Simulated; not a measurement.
**LiPH₂ (triplet): wave-function methods side by side at distance P1–H4 = 1.727 Å, 6-31G**

How much of the correlation energy of LiPH₂ (triplet) does each wave-function method recover here?

The runs use an electronic-structure code, Gaussian basis; 6-31G, core rule «outside noble gas», up to 6 orbitals frozen.

The runs, in order: UHF; CCSD(T) on ROHF; CCSD(T) on UHF; BCCD(T) on ROHF; CISD; CCSDT(Q) on ROHF; CCSDT(Q) on UHF; CASSCF and MRCISD+Q, 4 electrons in 4 orbitals; CASSCF and NEVPT2, 4 electrons in 4 orbitals; Full CI.

44 further runs of the same task are left out: 23 for a known fault of the program, 18 that didn't finish, 3 set aside as unsound or not needed.

**1. The geometry**

The geometry derives from a PBE0/def2-TZVP stationary point (not a proven minimum). One bond is set to the value named and the two fragments are kept rigid.

4 atoms, charge 0, spin multiplicity 3.

Atoms are counted from 1 here; the program's logs count them from 0.

Bond lengths: P1–H3 1.430 Å.

In the tables R marks a restricted open-shell determinant and U an unrestricted one; 'pair' is the active space of 4 electrons in 4 orbitals; energies count from the table's Hartree-Fock row.

**2. UHF**

in.yaml reads:

```yaml
crystal:
  periodic: [false, false, false]
  atoms:
    - {symbol: P, position_ang: [0.000000, 0.034750, 0.486787]}
    - {symbol: Li, position_ang: [0.000000, 0.006321, -2.579617]}
    - {symbol: H, position_ang: [0.000000, 0.511731, 1.834713]}
    - {symbol: H, position_ang: [0.000000, -1.623122, 0.970511]}
basis:
  gaussian: {orbitals: 6-31G}
magnetization: {spin_polarized: true, initial_magnetization: 2}
hamiltonian: {xc: hf}
output: {orbitals: {seedname: orbitals}}
```

Run with:

```bash
$ dft run in.yaml --threads 1 --pin off --events-out ev --progress --plain --max-ram 2393MiB
```

The log of the run:

```text
Functional definition: HF
  name "HF"
  cite "Fock, Z. Phys. 61, 126 (1930) doi:10.1007/BF01340294"
  parent pbe
  exchange = exact_x
  correlation = 0
330 factors; integrals over basis functions are off by at most 2.7e-4 eV
mean field evaluation 1: about -9502.2160 eV, gradient 5.2e0 eV
mean field evaluation 2: about -9502.2580 eV, gradient 5.2e0 eV
mean field evaluation 4: about -9502.7323 eV, gradient 6.3e-1 eV
mean field evaluation 8: about -9502.7589 eV, gradient 2.6e-1 eV
mean field evaluation 16: about -9502.7671 eV, gradient 3.0e-5 eV
mean field -9502.76709270 eV, -349.2202494498 hartree, gradient 3.0e-5 eV, S^2 2.037380; 0 other end points of the search recorded, 0 dependent functions left out
reference -9502.76709270 eV, -349.2202494498 hartree; 11, 9 occupied and 15, 17 virtual orbitals, 330 factors
Total energy: -9502.76709270 eV, -349.2202494498 hartree
```

Wall time 0.3 s (1 thread of Intel Xeon at 2.60GHz, shared host).

From the report: ⟨S²⟩ of the determinant 2.037 (pure triplet: 2.00).

**3. CCSD(T) on ROHF**

Edit in.yaml of step 2 so:

```diff
@@ -9,4 +9,3 @@
   gaussian: {orbitals: 6-31G}
-magnetization: {spin_polarized: true, initial_magnetization: 2}
-hamiltonian: {xc: hf}
-output: {orbitals: {seedname: orbitals}}
+magnetization: {spin_polarized: false, initial_magnetization: 2}
+correlation: {method: ccsd_t, electrons: outside_noble_gas}
```

Launched as before.

The log of the run, shortened:

```text
Functional definition: HF
  name "HF"
  cite "Fock, Z. Phys. 61, 126 (1930) doi:10.1007/BF01340294"
  parent pbe
[...]
330 factors; integrals over basis functions are off by at most 2.7e-4 eV
[...]
mean field -9502.70254530 eV, -349.2178773767 hartree, gradient 3.3e-6 eV, S^2 2.000000; 4 other end points of the search recorded, 0 dependent functions left out
determinant -9502.70254530 eV, -349.2178773767 hartree, with singles and doubles -9504.78554282 eV, -349.2944261237 hartree
determinant -9501.10568826 eV, -349.1591939628 hartree, with singles and doubles -9503.19146182 eV, -349.2358447273 hartree
determinant -9500.96531480 eV, -349.1540353332 hartree, with singles and doubles -9503.05264375 eV, -349.2307432574 hartree
6 core orbitals not correlated: weight in the atoms' cores, before any rotation towards them, 1.000 or more for the frozen orbitals, at most 0.000 for the correlated occupied ones
reference -9502.70254530 eV, -349.2178773767 hartree; 5, 3 occupied and 15, 17 virtual orbitals, 330 factors
second order -1.46630058 eV of doubles, -0.02366269 eV of singles
cycle   1  -2.08314934 eV  change   -1.5e-4 eV  update   6.4e-4
[...]
cycle   7  -2.08352755 eV  change   -4.1e-6 eV  update   3.3e-6
perturbative correction -0.02377246 eV, -0.0008736216 hartree
Total energy: -9504.80984531 eV, -349.2953192236 hartree
```

It took 0.69 s on 1 thread of Intel Xeon at 2.60GHz, shared host.

From the report: correlation -2.1073 eV; T1 0.018; largest double amplitude 0.06.

**4. CCSD(T) on UHF**

Edit in.yaml of step 3 so:

```diff
@@ -9,3 +9,3 @@
   gaussian: {orbitals: 6-31G}
-magnetization: {spin_polarized: false, initial_magnetization: 2}
+magnetization: {spin_polarized: true, initial_magnetization: 2}
 correlation: {method: ccsd_t, electrons: outside_noble_gas}
```

Launched as before.

The log of the run, shortened:

```text
Functional definition: HF
  name "HF"
  cite "Fock, Z. Phys. 61, 126 (1930) doi:10.1007/BF01340294"
  parent pbe
[...]
330 factors; integrals over basis functions are off by at most 2.7e-4 eV
[...]
mean field -9502.76709270 eV, -349.2202494498 hartree, gradient 3.1e-6 eV, S^2 2.037379; 5 other end points of the search recorded, 0 dependent functions left out
determinant -9502.76709270 eV, -349.2202494498 hartree, with singles and doubles -9504.78470749 eV, -349.2943954258 hartree
determinant -9501.15328191 eV, -349.1609429972 hartree, with singles and doubles -9503.18965561 eV, -349.2357783503 hartree
determinant -9501.03479382 eV, -349.1565886402 hartree, with singles and doubles -9503.05151944 eV, -349.2307019396 hartree
determinant -9500.41835061 eV, -349.1339347700 hartree, with singles and doubles -9502.54619050 eV, -349.2121314438 hartree
6 core orbitals not correlated: weight in the atoms' cores, before any rotation towards them, 1.000 or more for the frozen orbitals, at most 0.000 for the correlated occupied ones
reference -9502.76709270 eV, -349.2202494498 hartree; 5, 3 occupied and 15, 17 virtual orbitals, 330 factors
second order -1.42113135 eV of doubles, -0.00000000 eV of singles
cycle   1  -2.01787884 eV  change   -2.6e-4 eV  update   8.8e-4
[...]
cycle   8  -2.01856759 eV  change    2.8e-6 eV  update   1.7e-6
perturbative correction -0.02387297 eV, -0.0008773153 hartree
Total energy: -9504.80953325 eV, -349.2953077557 hartree
```

Wall time 0.84 s (1 thread of Intel Xeon at 2.60GHz, shared host).

From the report: ⟨S²⟩ of the determinant 2.037 (pure triplet: 2.00); correlation -2.0424 eV; T1 0.021; largest double amplitude 0.06.

**5. BCCD(T) on ROHF**

Edit in.yaml of step 4 so:

```diff
@@ -9,3 +9,3 @@
   gaussian: {orbitals: 6-31G}
-magnetization: {spin_polarized: true, initial_magnetization: 2}
-correlation: {method: ccsd_t, electrons: outside_noble_gas}
+magnetization: {spin_polarized: false, initial_magnetization: 2}
+correlation: {method: bccd_t, electrons: outside_noble_gas}
```

Launched as before.

The log of the run, shortened:

```text
Functional definition: HF
  name "HF"
  cite "Fock, Z. Phys. 61, 126 (1930) doi:10.1007/BF01340294"
  parent pbe
[...]
330 factors; integrals over basis functions are off by at most 2.7e-4 eV
[...]
mean field -9502.70254530 eV, -349.2178773767 hartree, gradient 3.3e-6 eV, S^2 2.000000; 4 other end points of the search recorded, 0 dependent functions left out
determinant -9502.70254530 eV, -349.2178773767 hartree, with singles and doubles -9504.78554282 eV, -349.2944261237 hartree
determinant -9501.10568826 eV, -349.1591939628 hartree, with singles and doubles -9503.19146182 eV, -349.2358447273 hartree
determinant -9500.96531480 eV, -349.1540353332 hartree, with singles and doubles -9503.05264375 eV, -349.2307432574 hartree
6 core orbitals not correlated: weight in the atoms' cores, before any rotation towards them, 1.000 or more for the frozen orbitals, at most 0.000 for the correlated occupied ones
reference -9502.70254530 eV, -349.2178773767 hartree; 5, 3 occupied and 15, 17 virtual orbitals, 330 factors
second order -1.46630058 eV of doubles, -0.02366269 eV of singles
cycle   1  -2.08387937 eV  change   -8.8e-4 eV  update   2.8e-3
[...]
cycle   8  -2.08287251 eV  change    5.5e-6 eV  update   6.4e-6
perturbative correction -0.02404919 eV, -0.0008837916 hartree
Total energy: -9504.80946700 eV, -349.2953053210 hartree
```

Wall time 0.78 s (1 thread of Intel Xeon at 2.60GHz, shared host).

From the report: correlation -2.1069 eV; largest double amplitude 0.06.

**6. CISD**

Edit in.yaml of step 5 so:

```diff
@@ -10,2 +10,2 @@
 magnetization: {spin_polarized: false, initial_magnetization: 2}
-correlation: {method: bccd_t, electrons: outside_noble_gas}
+correlation: {active_space: {ras: {orbitals: [3, 2, 15], electrons: 8, max_holes: 2, max_particles: 2}, fixed_orbitals: true}}
```

Launched as before.

The log of the run:

```text
Functional definition: HF
  name "HF"
  cite "Fock, Z. Phys. 61, 126 (1930) doi:10.1007/BF01340294"
  parent pbe
  exchange = exact_x
  correlation = 0
330 factors; integrals over basis functions are off by at most 2.7e-4 eV
mean field evaluation 1: about -9502.2644 eV, gradient 6.4e0 eV
mean field evaluation 2: about -9502.3040 eV, gradient 6.5e0 eV
mean field evaluation 4: about -9502.6960 eV, gradient 4.3e-1 eV
mean field evaluation 8: about -9502.7025 eV, gradient 1.4e-3 eV
mean field evaluation 16: about -9502.5728 eV, gradient 1.4e0 eV
mean field -9502.70254530 eV, -349.2178773767 hartree, gradient 3.3e-6 eV, S^2 2.000000; 2 other end points of the search recorded, 0 dependent functions left out
reference -9502.70254530 eV, -349.2178773767 hartree; 11, 9 occupied and 15, 17 virtual orbitals, 330 factors
state -9504.71037374 eV, -349.2916637110 hartree
Total energy: -9504.71037374 eV, -349.2916637110 hartree
```

It took 0.48 s on 1 thread of Intel Xeon at 2.60GHz, shared host.

From the report: 10,172 determinants.

**7. CCSDT(Q) on ROHF**

Edit in.yaml of step 6 so:

```diff
@@ -10,2 +10,2 @@
 magnetization: {spin_polarized: false, initial_magnetization: 2}
-correlation: {active_space: {ras: {orbitals: [3, 2, 15], electrons: 8, max_holes: 2, max_particles: 2}, fixed_orbitals: true}}
+correlation: {method: ccsdt_q, electrons: outside_noble_gas}
```

Launched as before.

The log of the run, shortened:

```text
Functional definition: HF
  name "HF"
  cite "Fock, Z. Phys. 61, 126 (1930) doi:10.1007/BF01340294"
  parent pbe
[...]
537 factors; integrals over basis functions are off by at most 2.4e-7 eV
[...]
mean field -9502.70259974 eV, -349.2178793774 hartree, gradient 3.3e-6 eV, S^2 2.000000; 4 other end points of the search recorded, 0 dependent functions left out
[...]
determinant -9502.70259974 eV, -349.2178793774 hartree, with singles and doubles -9504.78558592 eV, -349.2944277073 hartree
determinant -9501.10576022 eV, -349.1591966072 hartree, with singles and doubles -9503.19152261 eV, -349.2358469613 hartree
determinant -9500.96538420 eV, -349.1540378839 hartree, with singles and doubles -9503.05270155 eV, -349.2307453815 hartree
6 core orbitals not correlated: weight in the atoms' cores, before any rotation towards them, 1.000 or more for the frozen orbitals, at most 0.000 for the correlated occupied ones
reference -9502.70259974 eV, -349.2178793774 hartree; 5, 3 occupied and 15, 17 virtual orbitals, 537 factors
second order -1.46632782 eV of doubles, -0.02366192 eV of singles
cycle   1  -1.85945409 eV  change   -3.7e-1 eV  update   6.0e-2
[...]
cycle  15  -2.11486633 eV  change    5.2e-7 eV  update   8.5e-7
perturbative correction -0.00164778 eV, -0.0000605547 hartree
Total energy: -9504.81911385 eV, -349.2956598363 hartree
```

It took 2.7 s on 1 thread of Intel Xeon at 2.60GHz, shared host.

From the report: correlation -2.1165 eV; T1 0.018; largest double amplitude 0.06.

**8. CCSDT(Q) on UHF**

Edit in.yaml of step 7 so:

```diff
@@ -9,3 +9,3 @@
   gaussian: {orbitals: 6-31G}
-magnetization: {spin_polarized: false, initial_magnetization: 2}
+magnetization: {spin_polarized: true, initial_magnetization: 2}
 correlation: {method: ccsdt_q, electrons: outside_noble_gas}
```

The command is unchanged.

The log of the run, shortened:

```text
Functional definition: HF
  name "HF"
  cite "Fock, Z. Phys. 61, 126 (1930) doi:10.1007/BF01340294"
  parent pbe
[...]
537 factors; integrals over basis functions are off by at most 2.4e-7 eV
[...]
mean field -9502.76714207 eV, -349.2202512642 hartree, gradient 3.1e-6 eV, S^2 2.037376; 3 other end points of the search recorded, 0 dependent functions left out
determinant -9502.76714207 eV, -349.2202512642 hartree, with singles and doubles -9504.78475059 eV, -349.2943970097 hartree
determinant -9501.15334834 eV, -349.1609454383 hartree, with singles and doubles -9503.18971631 eV, -349.2357805811 hartree
determinant -9501.03485763 eV, -349.1565909853 hartree, with singles and doubles -9503.05157786 eV, -349.2307040865 hartree
determinant -9500.41842682 eV, -349.1339375706 hartree, with singles and doubles -9502.54626064 eV, -349.2121340214 hartree
6 core orbitals not correlated: weight in the atoms' cores, before any rotation towards them, 1.000 or more for the frozen orbitals, at most 0.000 for the correlated occupied ones
reference -9502.76714207 eV, -349.2202512642 hartree; 5, 3 occupied and 15, 17 virtual orbitals, 537 factors
second order -1.42115960 eV of doubles, -0.00000000 eV of singles
cycle   1  -1.77642707 eV  change   -3.6e-1 eV  update   6.0e-2
[...]
cycle  15  -2.05044596 eV  change    6.9e-7 eV  update   9.9e-7
perturbative correction -0.00165020 eV, -0.0000606437 hartree
Total energy: -9504.81923823 eV, -349.2956644070 hartree
```

Wall time 2.8 s (1 thread of Intel Xeon at 2.60GHz, shared host).

From the report: ⟨S²⟩ of the determinant 2.037 (pure triplet: 2.00); correlation -2.0521 eV; T1 0.021; largest double amplitude 0.06.

(Continued in part 2 of 2.)
